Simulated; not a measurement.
According to plane-wave PAW r²SCAN, Mo in the bcc (W type) structure (Im-3m) relaxes to a = 3.151 Å.

Electronic character: metallic (no gap).

Measured, for comparison: a (Å) 3.141 [static lattice; 0 K; as given in Daniel Mejia-Rodriguez, S. B. Trickey, Physical review. B. (2018), arXiv:1807.09216] against 3.151. The calculation is for a static lattice.

The cell was relaxed with r²SCAN under the symmetry of its start. No spin polarisation was allowed. Scalar-relativistic: spin–orbit coupling is off unless named, which matters more the heavier the elements.

Potentials: the earlier of the program's two PAW sets. The files were generated under PBE; for other functionals the program regenerates the frozen cores, and for LDA and PBEsol the local potential too.
